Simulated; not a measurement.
## Black phosphorus

Computed with PBE-D4 (plane waves, PAW).

Numerical settings: plane-wave cutoff 520 eV, 10×10×8 k mesh (along the axes of the cell as run), Fermi–Dirac smearing 0.01 eV, scalar-relativistic PAW data made under PBE.

Cell: relaxed at this level.

```
Quantity                                Value
------------------------------  -------------
equilibrium volume per atom     17.73 Å³/atom
bulk modulus                         25.9 GPa
equilibrium lattice constant a        3.323 Å
lattice parameter b                  10.221 Å
c axis length                         4.175 Å
band gap                        zero (no gap)
```

Measured, for comparison: band gap 0.35 eV (temperature not stated, not corrected to a static lattice; as tabulated in Das et al. (2018), arXiv:1807.05623); equilibrium volume per atom 18.97 Å³/atom (temperature not stated, not corrected to a static lattice; as tabulated in Appalakondaiah et al. (2012), arXiv:1211.3512); bulk modulus 29.8 ± 0.7 GPa (room temperature, not corrected to a static lattice, our sources range from 29.8 to 33.3; as tabulated in Muhammad et al. (2024), arXiv:2307.07533). Computed (rounded) less measured: band gap -0.35 eV, equilibrium volume per atom -6.5 %, bulk modulus -13 % (against room or unstated temperature, where such soft solids are markedly softer).

Note: the gap of the solid is closed in this run; this level leaves the solid without a gap, although one is measured; the bulk modulus comes from volumes at which shape and atoms were relaxed.

The computed numbers hold no vibrational or temperature effects.
